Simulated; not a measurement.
# BNH4 (triplet): one geometry, many settings at distance B1–H4 along a hydrogen transfer = 1.468 Å

What do other methods and options give for BNH4 (triplet) at this geometry, and how long do they take?

Computed with an electronic-structure code, Gaussian basis. Level: the settings change from run to run.

8 further runs of the same task are left out: 1 for a mislabelled method, 7 that didn't finish.

### 1 What is computed

The geometry derives from fragments relaxed apart (PBE0/def2-TZVP) and kept rigid, so it is no stationary point. A hydrogen atom is moved between rigid fragments.

6 atoms, charge 0, spin multiplicity 3.

Atoms are counted from 1 here; the program's logs count them from 0.

Bond lengths: B1–H2 1.193 Å, B1–H3 1.193 Å, H4–N5 1.040 Å, N5–H6 1.040 Å. Angles: H2–B1–H3 120.0°, H4–N5–H6 105.0°.

### 2 MP2 on UHF/cc-pVDZ

in.yaml reads:

```yaml
crystal:
  periodic: [false, false, false]
  atoms:
    - {symbol: B, position_ang: [-1.324276, 0.035086, 0.000000]}
    - {symbol: H, position_ang: [-1.921009, 1.068657, 0.000000]}
    - {symbol: H, position_ang: [-1.921010, -0.998486, 0.000000]}
    - {symbol: H, position_ang: [0.143724, 0.035086, 0.000000]}
    - {symbol: N, position_ang: [1.183724, 0.035086, 0.000000]}
    - {symbol: H, position_ang: [1.452806, -0.969141, 0.000000]}
basis:
  gaussian: {orbitals: cc-pVDZ}
magnetization: {spin_polarized: true, initial_magnetization: 2}
correlation: {method: mp2, electrons: valence}
```

The run is started by

```bash
$ dft run in.yaml --threads 1 --pin off --events-out ev --progress --plain --max-ram 2393MiB
```

The log of the run:

```text
Functional definition: HF
  name "HF"
  cite "Fock, Z. Phys. 61, 126 (1930) doi:10.1007/BF01340294"
  parent pbe
  exchange = exact_x
  correlation = 0
439 factors; integrals over basis functions are off by at most 1.5e-3 eV
mean field evaluation 1: about -2210.4705 eV, gradient 1.3e1 eV
mean field evaluation 2: about -2210.4705 eV, gradient 1.3e1 eV
mean field evaluation 4: about -2211.7795 eV, gradient 2.1e0 eV
mean field evaluation 8: about -2211.8287 eV, gradient 2.4e-2 eV
mean field evaluation 16: about -2211.8219 eV, gradient 5.3e-1 eV
mean field evaluation 32: about -2209.4375 eV, gradient 3.4e0 eV
mean field -2211.82862055 eV, -81.2832025741 hartree, gradient 1.7e-6 eV, S^2 2.024190; 6 other end points of the search recorded, 0 dependent functions left out
2 core orbitals not correlated: weight in the atoms' cores, before any rotation towards them, 1.000 or more for the frozen orbitals, at most 0.000 for the correlated occupied ones
reference -2211.82862055 eV, -81.2832025741 hartree; 7, 5 occupied and 39, 41 virtual orbitals, 439 factors
second order -6.02184168 eV of doubles, -0.00000000 eV of singles
Total energy: -2217.85046224 eV, -81.5045011742 hartree
```

Run time: 0.45 s. Hardware: 1 thread of Intel Xeon 6975P-C, shared host.

From the report: ⟨S²⟩ of the determinant 2.024 (pure triplet: 2.00).

### 3 HF/6-31G

in.yaml, as its differences from that of step 2:

```diff
@@ -10,4 +10,5 @@
 basis:
-  gaussian: {orbitals: cc-pVDZ}
+  gaussian: {orbitals: 6-31G}
 magnetization: {spin_polarized: true, initial_magnetization: 2}
-correlation: {method: mp2, electrons: valence}
+hamiltonian: {xc: hf}
+output: {forces: true, orbitals: {seedname: orbitals}}
```

Launched as before.

The log of the run (excerpt; [...] marks lines left out):

```text
Functional definition: HF
  name "HF"
  cite "Fock, Z. Phys. 61, 126 (1930) doi:10.1007/BF01340294"
  parent pbe
[...]
386 factors; integrals over basis functions are off by at most 2.8e-4 eV
[...]
mean field -2210.59518714 eV, -81.2378747323 hartree, gradient 1.1e-5 eV, S^2 2.024853; 0 other end points of the search recorded, 0 dependent functions left out
[...]
reference -2210.59518714 eV, -81.2378747323 hartree; 9, 7 occupied and 17, 19 virtual orbitals, 386 factors
Total energy: -2210.59518714 eV, -81.2378747323 hartree
Atom 0 at    -1.324276     0.035086     0.000000 Å, force    -2.995103    -0.034688     0.000000 eV/Å
Atom 1 at    -1.921009     1.068657     0.000000 Å, force     0.333904    -0.074684     0.000000 eV/Å
Atom 2 at    -1.921010    -0.998486     0.000000 Å, force     0.244948     0.044506    -0.000000 eV/Å
Atom 3 at     0.143724     0.035086     0.000000 Å, force    -1.184330     0.270834    -0.000000 eV/Å
Atom 4 at     1.183724     0.035086     0.000000 Å, force     3.602746    -0.930991     0.000000 eV/Å
Atom 5 at     1.452806    -0.969141     0.000000 Å, force    -0.002165     0.725023     0.000000 eV/Å
Dipole moment:    -0.290569    -0.361642     0.000000 e Å
```

Wall time 0.24 s (1 thread of Intel Xeon 6975P-C, shared host).

From the report: ⟨S²⟩ of the determinant 2.025 (pure triplet: 2.00).

### 4 MP2 on ROHF/cc-pVDZ

in.yaml, as its differences from that of step 3:

```diff
@@ -10,5 +10,4 @@
 basis:
-  gaussian: {orbitals: 6-31G}
-magnetization: {spin_polarized: true, initial_magnetization: 2}
-hamiltonian: {xc: hf}
-output: {forces: true, orbitals: {seedname: orbitals}}
+  gaussian: {orbitals: cc-pVDZ}
+magnetization: {spin_polarized: false, initial_magnetization: 2}
+correlation: {method: mp2, electrons: outside_noble_gas}
```

The command is unchanged.

The log of the run (excerpt; [...] marks lines left out):

```text
Functional definition: HF
  name "HF"
  cite "Fock, Z. Phys. 61, 126 (1930) doi:10.1007/BF01340294"
  parent pbe
[...]
439 factors; integrals over basis functions are off by at most 1.5e-3 eV
[...]
mean field -2211.54577562 eV, -81.2728082145 hartree, gradient 1.6e-6 eV, S^2 2.000000; 11 other end points of the search recorded, 0 dependent functions left out
[...]
2 core orbitals not correlated: weight in the atoms' cores, before any rotation towards them, 1.000 or more for the frozen orbitals, at most 0.000 for the correlated occupied ones
reference -2211.54577562 eV, -81.2728082145 hartree; 7, 5 occupied and 39, 41 virtual orbitals, 439 factors
second order -6.17763541 eV of doubles, -0.15979693 eV of singles
Total energy: -2217.88320796 eV, -81.5057045574 hartree
```

Run time: 0.78 s. Hardware: 1 thread of Intel Xeon 6975P-C, shared host.

### 5 MRCISD+Q(relaxed)(10,8)/STO-3G

in.yaml, as its differences from that of step 4:

```diff
@@ -10,4 +10,5 @@
 basis:
-  gaussian: {orbitals: cc-pVDZ}
+  gaussian: {orbitals: STO-3G, fitting: {mean_field: def2-universal-jkfit}, point_charges: [{charge: 1.00, position_ang: [4.909, -0.528, -0.800]}]}
 magnetization: {spin_polarized: false, initial_magnetization: 2}
-correlation: {method: mp2, electrons: outside_noble_gas}
+correlation: {method: fic_mrcisd_q_relaxed, electrons: all, active_space: {window: {electrons: 10, orbitals: 8}}}
+scf: {lower_state_search: off}
```

The command is unchanged.

The log of the run (excerpt; [...] marks lines left out):

```text
Functional definition: HF
  name "HF"
  cite "Fock, Z. Phys. 61, 126 (1930) doi:10.1007/BF01340294"
  parent pbe
[...]
224 factors; integrals over basis functions are off by at most 4.4e-3 eV
[...]
mean field -2183.02467868 eV, -80.2246772343 hartree, gradient 1.2e-6 eV, S^2 2.000000; 0 other end points of the search recorded, 0 dependent functions left out
reference -2183.02467868 eV, -80.2246772343 hartree; 9, 7 occupied and 5, 7 virtual orbitals, 224 factors
state -2184.49053119 eV, -80.2785463203 hartree
contracted CI cycle   1: correlation -0.00000000 eV, -0.0000000000 hartree, residual 7.25e0 eV
contracted CI cycle   2: correlation -1.04442470 eV, -0.0383818996 hartree, residual 1.67e0 eV
contracted CI cycle   3: correlation -1.08572013 eV, -0.0398994788 hartree, residual 4.68e-1 eV
contracted CI cycle   4: correlation -1.08959149 eV, -0.0400417488 hartree, residual 1.88e-1 eV
contracted CI cycle   5: correlation -1.09034307 eV, -0.0400693687 hartree, residual 9.95e-2 eV
contracted CI cycle   6: correlation -1.09049915 eV, -0.0400751046 hartree, residual 3.59e-2 eV
contracted CI cycle   7: correlation -1.09052220 eV, -0.0400759516 hartree, residual 1.32e-2 eV
contracted CI cycle   8: correlation -1.09052471 eV, -0.0400760440 hartree, residual 4.57e-3 eV
contracted CI cycle   9: correlation -1.09052502 eV, -0.0400760554 hartree, residual 1.74e-3 eV
state -2184.49053119 eV, -80.2785463203 hartree; corrected -2185.61023405 eV, -80.3196946416 hartree
Total energy: -2185.61023405 eV, -80.3196946416 hartree
Checks for a lower state left out: stability, starts, cluster_reference, orbital_swaps, neighbouring_geometries, increment
```

Wall time 2.8 s (1 thread of Intel Xeon 6975P-C, shared host); peak memory 0.27 GiB.

From the report: 3,136 determinants; active occupations 2.00, 2.00, 1.98, 1.97, 1.00, 1.00, 0.03, 0.02.

### 6 All runs side by side

Where basis and cores are those of an earlier UCCSDT(Q)/cc-pVDZ run (-2219.1105 eV), and the state is the same kind, the miss against it is given.

```tsv
level	correlated	functions	energy (eV)	from UCCSDT(Q) (meV)	time
MP2 on UHF/cc-pVDZ	valence	48	-2217.8505	1260.0	0.45 s
HF/6-31G		26	-2210.5952		0.24 s
MP2 on ROHF/cc-pVDZ	outside noble gas	48	-2217.8832	1227.3	0.78 s
MRCISD+Q(relaxed)(10,8)/STO-3G (beside a point charge)	all	14	-2185.6102		2.8 s
```

### 7 Outcome

| quantity | value |
| --- | --- |
| runs | 4 |
| quickest | HF/6-31G, 0.24 s |
| slowest | MRCISD+Q(relaxed)(10,8)/STO-3G (beside a point charge), 2.8 s |

What this shows: Total energies in different bases, with other cores or another treatment of relativity can't be set against each other. MRCISD+Q(relaxed)(10,8)/STO-3G (beside a point charge) took 12 times as long as HF/6-31G; the jobs differ in more than the method. Among the correlated runs with a miss given, it spans +1227 to +1260 meV.
